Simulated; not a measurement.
# AlH₂− (singlet): one geometry, many settings at distance Al1–H2 = 3.178 Å

What do other methods and options give for AlH₂− (singlet) at this geometry, and how long do they take?

Method: the settings change from run to run; program: unnamed code, Gaussian basis.

17 further runs of the same task are left out: 13 that didn't finish, 4 set aside as unsound or not needed.

## (1) The system

The geometry derives from a PBE0/def2-TZVPD stationary point (not a proven minimum). One bond is set to the value named and the two fragments are kept rigid.

3 atoms, charge -1, spin multiplicity 1.

Atoms are counted from 1 here; the program's logs count them from 0.

Bond lengths: Al1–H3 1.697 Å.

## (2) NEVPT4(SD)(2,2)/6-31G*

Input file in.yaml:

```yaml
crystal:
  periodic: [false, false, false]
  atoms:
    - {symbol: Al, position_ang: [0.000000, -0.116423, 0.037409]}
    - {symbol: H, position_ang: [0.000000, 2.067104, -2.271681]}
    - {symbol: H, position_ang: [0.000000, 1.049418, 1.270289]}
basis:
  gaussian: {orbitals: "6-31G*", point_charges: [{charge: 0.50, position_ang: [3.863, 0.302, -0.243]}]}
total_charge: -1
correlation: {method: fic_nevpt4_sd, electrons: outside_noble_gas, active_space: {window: {electrons: 2, orbitals: 2}}}
scf: {lower_state_search: off}
```

Run with:

```console
$ dft run in.yaml --threads 1 --pin off --events-out ev --progress --plain --max-ram 2393MiB
```

The program printed:

```text
Functional definition: HF
  name "HF"
  cite "Fock, Z. Phys. 61, 126 (1930) doi:10.1007/BF01340294"
  parent pbe
  exchange = exact_x
  correlation = 0
these checks for a lower state are left out or cut short: stability, starts, cluster_reference, orbital_swaps, neighbouring_geometries, increment
230 factors; integrals over basis functions are off by at most 5.6e-4 eV
mean field evaluation 1: about -6610.9163 eV, gradient 1.0e1 eV
mean field evaluation 2: about -6610.9174 eV, gradient 1.0e1 eV
mean field evaluation 4: about -6611.9782 eV, gradient 8.3e-1 eV
mean field evaluation 8: about -6611.9872 eV, gradient 1.0e-3 eV
mean field -6611.98718105 eV, -242.9860471377 hartree, gradient 3.3e-6 eV, S^2 0.000000; 0 other end points of the search recorded, 0 dependent functions left out
reference -6611.98718105 eV, -242.9860471377 hartree; 8, 8 occupied and 15, 15 virtual orbitals, 230 factors
state -6612.76614465 eV, -243.0146735222 hartree
state -6612.76614465 eV, -243.0146735222 hartree; corrected -6614.45187103 eV, -243.0766228239 hartree
Total energy: -6614.45187103 eV, -243.0766228239 hartree
Checks for a lower state left out: stability, starts, cluster_reference, orbital_swaps, neighbouring_geometries, increment
```

Run time: 0.24 s. Hardware: 1 thread of Arm Neoverse V1, shared host.

From the report: 4 determinants; active occupations 1.84, 0.16.

## (3) HF/STO-3G

Input file in.yaml:

```yaml
crystal:
  periodic: [false, false, false]
  atoms:
    - {symbol: Al, position_ang: [0.000000, -0.116423, 0.037409]}
    - {symbol: H, position_ang: [0.000000, 2.067104, -2.271681]}
    - {symbol: H, position_ang: [0.000000, 1.049418, 1.270289]}
basis:
  gaussian: {orbitals: STO-3G}
total_charge: -1
magnetization: {spin_polarized: true, initial_magnetization: 0}
hamiltonian: {xc: hf}
accuracy: high
output: {orbitals: {seedname: orbitals}}
```

Same command.

The program printed:

```text
Functional definition: HF
  name "HF"
  cite "Fock, Z. Phys. 61, 126 (1930) doi:10.1007/BF01340294"
  parent pbe
  exchange = exact_x
  correlation = 0
161 factors; integrals over basis functions are off by at most 6.3e-9 eV
mean field evaluation 1: about -6521.0020 eV, gradient 8.8e0 eV
mean field evaluation 2: about -6521.0146 eV, gradient 8.8e0 eV
mean field evaluation 4: about -6522.1202 eV, gradient 4.4e-1 eV
mean field evaluation 8: about -6522.1231 eV, gradient 1.2e-5 eV
mean field evaluation 16: about -6521.7700 eV, gradient 2.7e0 eV
mean field evaluation 32: about -6519.3325 eV, gradient 7.6e0 eV
mean field -6522.12313684 eV, -239.6836044251 hartree, gradient 1.2e-8 eV, S^2 0.000000; 0 other end points of the search recorded, 0 dependent functions left out
reference -6522.12313684 eV, -239.6836044251 hartree; 8, 8 occupied and 3, 3 virtual orbitals, 161 factors
Total energy: -6522.12313684 eV, -239.6836044251 hartree
```

Wall time 0.06 s (1 thread of Arm Neoverse V1, shared host).

From the report: ⟨S²⟩ of the determinant 0.000 (pure singlet: 0.00).

## (4) CCSD(T) on UHF/aug-cc-pVDZ

in.yaml, as its differences from that of step 3:

```diff
@@ -7,7 +7,6 @@
 basis:
-  gaussian: {orbitals: STO-3G}
+  gaussian: {orbitals: aug-cc-pVDZ}
 total_charge: -1
 magnetization: {spin_polarized: true, initial_magnetization: 0}
-hamiltonian: {xc: hf}
-accuracy: high
-output: {orbitals: {seedname: orbitals}}
+correlation: {method: ccsd_t, electrons: outside_noble_gas}
+scf: {lower_state_search: off}
```

Same command.

The program printed (excerpt; [...] marks lines left out):

```text
Functional definition: HF
  name "HF"
  cite "Fock, Z. Phys. 61, 126 (1930) doi:10.1007/BF01340294"
  parent pbe
[...]
439 factors; integrals over basis functions are off by at most 5.3e-4 eV
[...]
mean field -6611.52661632 eV, -242.9691216959 hartree, gradient 1.3e-6 eV, S^2 0.000000; 0 other end points of the search recorded, 0 dependent functions left out
5 core orbitals not correlated: weight in the atoms' cores, before any rotation towards them, 1.000 or more for the frozen orbitals, at most 0.000 for the correlated occupied ones
reference -6611.52661632 eV, -242.9691216959 hartree; 3, 3 occupied and 37, 37 virtual orbitals, 439 factors
second order -2.26445167 eV of doubles, -0.00000000 eV of singles
cycle   1  -2.83609580 eV  change   -5.7e-1 eV  update   8.8e-2
[...]
cycle  14  -3.16696533 eV  change   -3.8e-6 eV  update   2.8e-6
perturbative correction -0.07775491 eV, -0.0028574401 hartree
Total energy: -6614.77133655 eV, -243.0883629652 hartree
Checks for a lower state left out: stability, starts, cluster_reference, orbital_swaps, neighbouring_geometries, increment
```

Run time: 0.6 s. Hardware: 1 thread of Arm Neoverse V1, shared host.

From the report: ⟨S²⟩ of the determinant 0.000 (pure singlet: 0.00); correlation -3.2447 eV; T1 0.031; largest double amplitude 0.07.

## (5) NEVPT2(8,6)/6-31++G**

Input file in.yaml:

```yaml
crystal:
  periodic: [false, false, false]
  atoms:
    - {symbol: Al, position_ang: [0.000000, -0.116423, 0.037409]}
    - {symbol: H, position_ang: [0.000000, 2.067104, -2.271681]}
    - {symbol: H, position_ang: [0.000000, 1.049418, 1.270289]}
basis:
  gaussian: {orbitals: "6-31++G**"}
total_charge: -1
correlation: {method: sc_nevpt2, electrons: all, active_space: {window: {electrons: 8, orbitals: 6}}}
output: {forces: true}
```

The command is unchanged.

The program printed (excerpt; [...] marks lines left out):

```text
Functional definition: HF
  name "HF"
  cite "Fock, Z. Phys. 61, 126 (1930) doi:10.1007/BF01340294"
  parent pbe
[...]
293 factors; integrals over basis functions are off by at most 7.0e-4 eV
[...]
mean field -6611.11745778 eV, -242.9540853972 hartree, gradient 7.0e-6 eV, S^2 0.000000; 1 other end points of the search recorded, 0 dependent functions left out; unrestricted orbitals would lower it
reference -6611.11745778 eV, -242.9540853972 hartree; 8, 8 occupied and 27, 27 virtual orbitals, 293 factors
state -6612.17440607 eV, -242.9929275302 hartree
state -6612.17440607 eV, -242.9929275302 hartree; corrected -6613.39091945 eV, -243.0376335723 hartree
state -6612.14074797 eV, -242.9916906179 hartree
state -6612.14074797 eV, -242.9916906179 hartree; corrected -6613.31113047 eV, -243.0347013815 hartree
state -6612.17440607 eV, -242.9929275302 hartree; corrected -6613.39091945 eV, -243.0376335723 hartree
the orbitals are reached from a further start. From the first start the search ends at -6612.14074797 eV, -242.9916906179 hartree
WARN: 2 active orbitals are nearly empty or full. The corrections depend on them more than the energy does, and are more stable in an active space without them
[...]
Total energy: -6613.39091945 eV, -243.0376335723 hartree
Atom 0 at     0.000000    -0.116423     0.037409 Å, force     0.000000     0.617279    -0.265895 eV/Å
Atom 1 at     0.000000     2.067104    -2.271681 Å, force    -0.000000    -0.443240     0.490250 eV/Å
Atom 2 at     0.000000     1.049418     1.270289 Å, force    -0.000000    -0.174039    -0.224354 eV/Å
Dipole moment:    -0.000000    -1.159806     1.215294 e Å
```

Run time: 1.1 s. Hardware: 1 thread of Arm Neoverse V1, shared host.

From the report: 113 determinants; active occupations 2.00, 2.00, 1.93, 1.90, 0.10, 0.07. The report marks this result as in doubt.

## (6) CCSD(T) on UHF/6-31++G**

in.yaml, as its differences from that of step 5:

```diff
@@ -9,3 +9,5 @@
 total_charge: -1
-correlation: {method: sc_nevpt2, electrons: all, active_space: {window: {electrons: 8, orbitals: 6}}}
-output: {forces: true}
+magnetization: {spin_polarized: true, initial_magnetization: 0}
+correlation: {method: ccsd_t, electrons: valence}
+accuracy: high
+scf: {lower_state_search: off}
```

Launched as before.

The program printed (excerpt; [...] marks lines left out):

```text
Functional definition: HF
  name "HF"
  cite "Fock, Z. Phys. 61, 126 (1930) doi:10.1007/BF01340294"
  parent pbe
[...]
600 factors; integrals over basis functions are off by at most 3.5e-9 eV
[...]
mean field -6611.11750066 eV, -242.9540869729 hartree, gradient 2.7e-8 eV, S^2 0.000000; 0 other end points of the search recorded, 0 dependent functions left out
5 core orbitals not correlated: weight in the atoms' cores, before any rotation towards them, 1.000 or more for the frozen orbitals, at most 0.000 for the correlated occupied ones
reference -6611.11750066 eV, -242.9540869729 hartree; 3, 3 occupied and 27, 27 virtual orbitals, 600 factors
second order -1.84725384 eV of doubles, -0.00000000 eV of singles
cycle   1  -2.27941704 eV  change   -4.3e-1 eV  update   8.3e-2
[...]
cycle  26  -2.59421743 eV  change  -5.5e-10 eV  update  5.8e-10
perturbative correction -0.05582418 eV, -0.0020515008 hartree
Total energy: -6613.76754227 eV, -243.0514742058 hartree
Checks for a lower state left out: stability, starts, cluster_reference, orbital_swaps, neighbouring_geometries, increment
```

Run time: 0.66 s. Hardware: 1 thread of Arm Neoverse V1, shared host.

From the report: ⟨S²⟩ of the determinant 0.000 (pure singlet: 0.00); correlation -2.6500 eV; T1 0.035; largest double amplitude 0.12.

## (7) BCCD(T)/6-31++G**

in.yaml, as its differences from that of step 6:

```diff
@@ -10,3 +10,4 @@
 magnetization: {spin_polarized: true, initial_magnetization: 0}
-correlation: {method: ccsd_t, electrons: valence}
+hamiltonian: {xc: {name: B3LYP}}
+correlation: {method: bccd_t, electrons: valence}
 accuracy: high
```

The command is unchanged.

The program printed (excerpt; [...] marks lines left out):

```text
Functional definition: B3LYP
  name "B3LYP"
  cite "Stephens, Devlin, Chabalowski & Frisch, J. Phys. Chem. 98, 11623 (1994) doi:10.1021/j100096a001"
  cite "Becke, Phys. Rev. A 38, 3098 (1988) doi:10.1103/PhysRevA.38.3098"
  cite "Lee, Yang & Parr, Phys. Rev. B 37, 785 (1988) doi:10.1103/PhysRevB.37.785"
  cite "Vosko, Wilk & Nusair, Can. J. Phys. 58, 1200 (1980) doi:10.1139/p80-159"
[...]
600 factors; integrals over basis functions are off by at most 3.5e-9 eV
[...]
mean field -6627.45404111 eV, -243.5544437613 hartree, gradient 2.6e-8 eV, S^2 0.000000; 0 other end points of the search recorded, 0 dependent functions left out
5 core orbitals not correlated: weight in the atoms' cores, before any rotation towards them, 1.000 or more for the frozen orbitals, at most 0.000 for the correlated occupied ones
reference -6610.84409477 eV, -242.9440394916 hartree; 3, 3 occupied and 27, 27 virtual orbitals, 600 factors
second order -2.04308221 eV of doubles, -0.16046796 eV of singles
cycle   1  -2.53560243 eV  change   -3.4e-1 eV  update   8.4e-2
[...]
cycle  25  -2.80384683 eV  change   1.5e-10 eV  update  7.1e-10
perturbative correction -0.06149331 eV, -0.0022598375 hartree
Total energy: -6613.70943491 eV, -243.0493387995 hartree
Checks for a lower state left out: stability, starts, cluster_reference, orbital_swaps, neighbouring_geometries, increment
```

Run time: 2 s. Hardware: 1 thread of Arm Neoverse V1, shared host.

From the report: ⟨S²⟩ of the determinant 0.000 (pure singlet: 0.00); correlation -2.8653 eV; largest double amplitude 0.12.

## (8) CASCI(6,5)/6-31G*

Input file in.yaml:

```yaml
crystal:
  periodic: [false, false, false]
  atoms:
    - {symbol: Al, position_ang: [0.000000, -0.116423, 0.037409]}
    - {symbol: H, position_ang: [0.000000, 2.067104, -2.271681]}
    - {symbol: H, position_ang: [0.000000, 1.049418, 1.270289]}
basis:
  gaussian: {orbitals: "6-31G*"}
total_charge: -1
correlation: {active_space: {window: {electrons: 6, orbitals: 5}, fixed_orbitals: true}}
scf: {lower_state_search: off}
```

Launched as before.

The program printed:

```text
Functional definition: HF
  name "HF"
  cite "Fock, Z. Phys. 61, 126 (1930) doi:10.1007/BF01340294"
  parent pbe
  exchange = exact_x
  correlation = 0
these checks for a lower state are left out or cut short: stability, starts, cluster_reference, orbital_swaps, neighbouring_geometries, increment
230 factors; integrals over basis functions are off by at most 5.6e-4 eV
mean field evaluation 1: about -6609.4039 eV, gradient 1.0e1 eV
mean field evaluation 2: about -6609.4050 eV, gradient 1.0e1 eV
mean field evaluation 4: about -6610.4384 eV, gradient 8.1e-1 eV
mean field evaluation 8: about -6610.4470 eV, gradient 1.1e-3 eV
mean field -6610.44703841 eV, -242.9294479398 hartree, gradient 4.5e-6 eV, S^2 0.000000; 0 other end points of the search recorded, 0 dependent functions left out
reference -6610.44703841 eV, -242.9294479398 hartree; 8, 8 occupied and 15, 15 virtual orbitals, 230 factors
state -6610.87957043 eV, -242.9453431982 hartree
Total energy: -6610.87957043 eV, -242.9453431982 hartree
Checks for a lower state left out: stability, starts, cluster_reference, orbital_swaps, neighbouring_geometries, increment
```

It took 0.09 s on 1 thread of Arm Neoverse V1, shared host.

From the report: 52 determinants; active occupations 2.00, 1.98, 1.94, 0.06, 0.03.

## (9) CCSD/STO-3G

Input file in.yaml:

```yaml
crystal:
  periodic: [false, false, false]
  atoms:
    - {symbol: Al, position_ang: [0.000000, -0.116423, 0.037409]}
    - {symbol: H, position_ang: [0.000000, 2.067104, -2.271681]}
    - {symbol: H, position_ang: [0.000000, 1.049418, 1.270289]}
basis:
  gaussian: {orbitals: STO-3G}
total_charge: -1
magnetization: {spin_polarized: true, initial_magnetization: 0}
hamiltonian: {xc: {name: PBE0}}
correlation: {method: ccsd, electrons: outside_noble_gas}
output: {forces: true}
```

Same command.

The program printed (excerpt; [...] marks lines left out):

```text
Functional definition: PBE0
  name "PBE0"
  cite "Adamo & Barone, J. Chem. Phys. 110, 6158 (1999) doi:10.1063/1.478522"
  cite "Perdew, Burke & Ernzerhof, Phys. Rev. Lett. 77, 3865 (1996) doi:10.1103/PhysRevLett.77.3865"
  parent pbe
[...]
114 factors; integrals over basis functions are off by at most 1.3e-5 eV
[...]
mean field -6534.40537518 eV, -240.1349683589 hartree, gradient 3.5e-6 eV, S^2 0.131523; 3 other end points of the search recorded, 0 dependent functions left out
5 core orbitals not correlated: weight in the atoms' cores, before any rotation towards them, 0.999 or more for the frozen orbitals, at most 0.000 for the correlated occupied ones
reference -6521.69312298 eV, -239.6678017072 hartree; 3, 3 occupied and 3, 3 virtual orbitals, 114 factors
second order -0.97302256 eV of doubles, -0.26723121 eV of singles
cycle   1  -1.11375895 eV  change   -3.0e-1 eV  update   6.2e-2
[...]
cycle  20  -1.58560447 eV  change   -1.2e-8 eV  update   9.0e-8
WARN: these amplitudes may be one of several solutions (largest doubles amplitude 0.09, level shift 7.65 eV)
[...]
Total energy: -6523.27872746 eV, -239.7260715969 hartree
Atom 0 at     0.000000    -0.116423     0.037409 Å, force     0.000000     2.010865    -0.228039 eV/Å
Atom 1 at     0.000000     2.067104    -2.271681 Å, force     0.000000    -1.102100     1.138453 eV/Å
Atom 2 at     0.000000     1.049418     1.270289 Å, force     0.000000    -0.908765    -0.910414 eV/Å
Dipole moment:    -0.000000    -1.704991     1.443155 e Å
```

It took 1.2 s on 1 thread of Arm Neoverse V1, shared host.

From the report: ⟨S²⟩ of the determinant 0.132 (pure singlet: 0.00); correlation -1.5856 eV; T1 0.080; largest double amplitude 0.09. The orbitals are Kohn-Sham ones, so correlation energy and T1 don't compare with those on Hartree-Fock orbitals. The report flags that the cluster equations may have other roots.

## (10) CCSDT on RHF/def2-mTZVP

Input file in.yaml:

```yaml
crystal:
  periodic: [false, false, false]
  atoms:
    - {symbol: Al, position_ang: [0.000000, -0.116423, 0.037409]}
    - {symbol: H, position_ang: [0.000000, 2.067104, -2.271681]}
    - {symbol: H, position_ang: [0.000000, 1.049418, 1.270289]}
basis:
  gaussian: {orbitals: def2-mTZVP}
total_charge: -1
magnetization: {spin_polarized: false}
correlation: {method: ccsdt, electrons: outside_noble_gas}
scf: {omitted_lower_state_checks: [cluster_reference]}
```

The command is unchanged.

The program printed (excerpt; [...] marks lines left out):

```text
Functional definition: HF
  name "HF"
  cite "Fock, Z. Phys. 61, 126 (1930) doi:10.1007/BF01340294"
  parent pbe
[...]
436 factors; integrals over basis functions are off by at most 9.4e-8 eV
[...]
mean field -6611.29106238 eV, -242.9604652486 hartree, gradient 2.9e-6 eV, S^2 0.000000; 0 other end points of the search recorded, 0 dependent functions left out; unrestricted orbitals would lower it
5 core orbitals not correlated: weight in the atoms' cores, before any rotation towards them, 1.000 or more for the frozen orbitals, at most 0.000 for the correlated occupied ones
reference -6611.29106238 eV, -242.9604652486 hartree; 3, 3 occupied and 20, 20 virtual orbitals, 436 factors
second order -1.43715720 eV of doubles, -0.00000000 eV of singles
cycle   1  -1.83353969 eV  change   -4.0e-1 eV  update   8.7e-2
[...]
cycle  17  -2.23188400 eV  change   -2.2e-7 eV  update   3.0e-7
Total energy: -6613.52294638 eV, -243.0424854728 hartree
Checks for a lower state left out: cluster_reference
```

It took 0.48 s on 1 thread of Arm Neoverse V1, shared host.

From the report: correlation -2.2319 eV; T1 0.047; largest double amplitude 0.17.

## (11) All runs side by side

Where basis and cores are those of an earlier FCI/6-31++G** run (-6613.7896 eV), and the state is the same kind, the miss against it is given. † marks a result that the program doubts.

| level | correlated | functions | energy (eV) | from FCI (meV) | time |
| --- | --- | --- | --- | --- | --- |
| NEVPT4(SD)(2,2)/6-31G* (beside a point charge) | outside noble gas | 23 | -6614.4519 |  | 0.24 s |
| HF/STO-3G |  | 11 | -6522.1231 |  | 0.06 s |
| CCSD(T) on UHF/aug-cc-pVDZ | outside noble gas | 45 | -6614.7713 |  | 0.6 s |
| NEVPT2(8,6)/6-31++G** † | all | 35 | -6613.3909 |  | 1.1 s |
| CCSD(T) on UHF/6-31++G** | valence | 35 | -6613.7675 | 22.1 | 0.66 s |
| BCCD(T)/6-31++G** (on B3LYP orbitals) | valence | 35 | -6613.7094 | 80.2 | 2 s |
| CASCI(6,5)/6-31G* |  | 23 | -6610.8796 |  | 0.09 s |
| CCSD/STO-3G (on PBE0 orbitals) † | outside noble gas | 11 | -6523.2787 |  | 1.2 s |
| CCSDT on RHF/def2-mTZVP | outside noble gas | 28 | -6613.5229 |  | 0.48 s |

## (12) Outcome

| quantity | value |
| --- | --- |
| runs | 9 |
| quickest | HF/STO-3G, 0.06 s |
| slowest | BCCD(T)/6-31++G** (on B3LYP orbitals), 2 s |

In words: Total energies in different bases, with other cores or another treatment of relativity can't be set against each other. BCCD(T)/6-31++G** (on B3LYP orbitals) took 34 times as long as HF/STO-3G; the jobs differ in more than the method. Among the correlated runs with a miss given, it spans +22 to +80 meV. Cores frozen from Kohn-Sham orbitals shift the total energy.
